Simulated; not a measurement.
Ag2O:
```
CELL_PARAMETERS angstrom
      4.81217     0.00000     0.00000
      0.00000     4.81217     0.00000
      0.00000     0.00000     4.81217
ATOMIC_POSITIONS crystal
  Ag 0.75000 0.75000 0.75000
  Ag 0.75000 0.25000 0.25000
  Ag 0.25000 0.25000 0.75000
  Ag 0.25000 0.75000 0.25000
  O  0.00000 0.00000 0.00000
  O  0.50000 0.50000 0.50000
```

Relaxed with PBE. Special points in fractions of this cell's reciprocal vectors: Γ (0.000, 0.000, 0.000); X (0.000, 0.500, 0.000); M (0.500, 0.500, 0.000); R (0.500, 0.500, 0.500).

Problem. List the band energies nearest the Fermi level at these points for PBE in a plane-wave PAW code.

Solution. In eV from the Fermi level; about four levels below and three above (degenerate sets whole), none deeper than 8.9 eV; points with the same levels are listed once.

```csv
k,below,above
Γ,-0.08 -0.03 -0.03 -0.03,2.20 2.20 6.98 6.98 6.98
X,-1.51 -1.51 -0.46 -0.46,1.98 1.98 4.75 4.75
M,-1.53 -1.53 -0.78 -0.78,2.09 2.09 3.65 3.65
R,-1.74 -0.67 -0.67 -0.67,2.69 2.69 2.69
```

Space group Pn-3m. The PBE relaxation kept the symmetry of its start. The run is not spin-polarised. The measured gap is 1.20 eV (photoconductivity; temperature not stated; as given in Jiangang He, Cesare Franchini, Journal of Physics Condensed Matter (2017), arXiv:1706.08159), which this level misses. Scalar-relativistic: spin–orbit coupling is off unless named, which matters more the heavier the elements.

Potentials: the later of the program's two PAW sets.
